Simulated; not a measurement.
# SiCF (quartet): trial inputs and their diagnosis at a displaced geometry (v2)

2 inputs are run for SiCF (quartet) as typed; the log has to tell whether the result can be used and what must change.

The runs use an electronic-structure code, Gaussian basis; the settings change from run to run.

30 further runs of the same task are left out: 6 for a known fault of the program, 9 that didn't finish, 15 set aside as unsound or not needed.

### Step 1. The system

The geometry is a PBE0/def2-TZVP stationary point (not a proven minimum) with its atoms shifted at random (size 0.100 Å).

3 atoms, charge 0, spin multiplicity 4.

Atoms are counted from 1 here; the program's logs count them from 0.

Bond lengths: F1–C2 1.305 Å, C2–Si3 1.916 Å. Angles: F1–C2–Si3 120.8°.

### Step 2. Input 1

Input file in.yaml:

```yaml
crystal:
  periodic: [false, false, false]
  atoms:
    - {symbol: F, position_ang: [0.075454, -0.220252, 1.544287]}
    - {symbol: C, position_ang: [-0.089420, 0.576138, 0.523454]}
    - {symbol: Si, position_ang: [-0.012800, -0.097395, -1.268485]}
basis:
  gaussian: {orbitals: "6-31G*"}
magnetization: {spin_polarized: false, initial_magnetization: 3}
correlation: {method: sc_nevpt2, electrons: outside_noble_gas, active_space: {window: {electrons: 5, orbitals: 5}, states: [{multiplicity: 4, irrep: T2g, weights: [1]}]}}
```

Run with:

```console
> dft run in.yaml --threads 1 --pin off --events-out ev --progress --plain --max-ram 2393MiB
```

What it wrote:

```text
Functional definition: HF
  name "HF"
  cite "Fock, Z. Phys. 61, 126 (1930) doi:10.1007/BF01340294"
  parent pbe
  exchange = exact_x
  correlation = 0
the irreps are read with x along [0.023, 0.004, 1.000], y along [0.174, -0.985, 0.000] and z along [0.984, 0.174, -0.023] of the geometry given
813 factors; integrals over basis functions are off by at most 1.2e-7 eV
mean field evaluation 1: about -11591.8414 eV, gradient 1.7e1 eV
mean field evaluation 2: about -11591.8767 eV, gradient 1.7e1 eV
mean field evaluation 4: about -11593.2015 eV, gradient 3.5e0 eV
mean field evaluation 8: about -11593.4381 eV, gradient 5.3e-1 eV
mean field evaluation 16: about -11593.4459 eV, gradient 1.3e-6 eV
mean field evaluation 32: about -11592.5597 eV, gradient 2.5e-2 eV
mean field evaluation 64: about -11593.4438 eV, gradient 3.7e-1 eV
mean field -11593.44591536 eV, -426.0512790697 hartree, gradient 1.3e-6 eV, S^2 3.750000; 9 other end points of the search recorded, 0 dependent functions left out
reference -11593.44591536 eV, -426.0512790697 hartree; 16, 13 occupied and 33, 36 virtual orbitals, 813 factors
Error: the irrep T2g is not accepted for these orbitals, which take A', A'', or 1 to 2
```

Wall time 1.4 s (1 thread of Arm Neoverse V1, shared host).

What is wrong: The run stopped with an error. The symmetry label isn't in the molecule's group. To mend it, name an irrep that the log lists.

### Step 3. Input 2

Input file in.yaml:

```yaml
crystal:
  periodic: [false, false, false]
  atoms:
    - {symbol: F, position_ang: [0.075454, -0.220252, 1.544287]}
    - {symbol: C, position_ang: [-0.089420, 0.576138, 0.523454]}
    - {symbol: Si, position_ang: [-0.012800, -0.097395, -1.268485]}
basis:
  gaussian: {orbitals: "6-31G*"}
magnetization: {spin_polarized: false, initial_magnetization: 3}
correlation: {active_space: {window: {electrons: 5, orbitals: 5}, states: [{multiplicity: 4, irrep: E1u, weights: [1]}]}}
scf: {lower_state_search: off}
```

The command is unchanged.

What it wrote:

```text
Functional definition: HF
  name "HF"
  cite "Fock, Z. Phys. 61, 126 (1930) doi:10.1007/BF01340294"
  parent pbe
  exchange = exact_x
  correlation = 0
these checks for a lower state are left out or cut short: stability, starts, cluster_reference, orbital_swaps, neighbouring_geometries, increment
the irreps are read with x along [0.023, 0.004, 1.000], y along [0.174, -0.985, 0.000] and z along [0.984, 0.174, -0.023] of the geometry given
813 factors; integrals over basis functions are off by at most 1.2e-7 eV
mean field evaluation 1: about -11591.8414 eV, gradient 1.7e1 eV
mean field evaluation 2: about -11591.8767 eV, gradient 1.7e1 eV
mean field evaluation 4: about -11593.2015 eV, gradient 3.5e0 eV
mean field evaluation 8: about -11593.4381 eV, gradient 5.3e-1 eV
mean field evaluation 16: about -11593.4459 eV, gradient 1.3e-6 eV
mean field -11593.44591536 eV, -426.0512790697 hartree, gradient 1.3e-6 eV, S^2 3.750000; 0 other end points of the search recorded, 0 dependent functions left out
reference -11593.44591536 eV, -426.0512790697 hartree; 16, 13 occupied and 33, 36 virtual orbitals, 813 factors
Error: the irrep E1u is not accepted for these orbitals, which take A', A'', or 1 to 2
```

Wall time 0.42 s (1 thread of Arm Neoverse V1, shared host).

Diagnosis: The run stopped with an error. The symmetry label isn't in the molecule's group. To mend it, name an irrep that the log lists.

### Step 4. How the runs ended

| input | level | ended | cause | time |
| --- | --- | --- | --- | --- |
| 1 | NEVPT2(5,5)/6-31G* | stopped by an error | the symmetry label isn't in the molecule's group | 1.4 s |
| 2 | CASSCF(5,5)/6-31G* | stopped by an error | the symmetry label isn't in the molecule's group | 0.42 s |

2 stopped by an error.
